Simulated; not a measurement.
Results of revPBE (plane waves, PAW) for chalcopyrite AgAlSe2.

Run with plane-wave cutoff 520 eV, 8×8×8 k mesh, Fermi–Dirac smearing 0.01 eV, no spin polarisation, scalar-relativistic PAW data made under PBE.

The cell is scaled about its equilibrium volume:

Shape and atoms are relaxed at each volume.

| V (Å³/atom) | P (GPa) | direct gap at Γ (eV) | c (Å) | a (Å) |
|---|---|---|---|---|
| 24.954 | 2.14 | 1.272 | 11.009 | 6.022 |
| 25.474 | 1.01 | 1.216 | 11.097 | 6.060 |
| 25.994 | 0.00 | 1.164 | 11.182 | 6.099 |
| 26.514 | -0.89 | 1.117 | 11.268 | 6.136 |
| 27.034 | -1.68 | 1.071 | 11.348 | 6.174 |

A straight line through the gaps at Γ against ln V gives a volume deformation potential dE_g(Γ)/d ln V of -2.5 eV: the gap at Γ widens under compression.

Measured, for comparison: band gap 2.55 eV (temperature not stated, not corrected to a static lattice, direct or pseudo-direct at Γ; as tabulated in Ghosh et al. (2024), arXiv:2401.16805).

Note: the volume lies 9 % above that of the published cell; the bulk modulus comes from volumes at which shape and atoms were relaxed.

Spin–orbit coupling is not included.
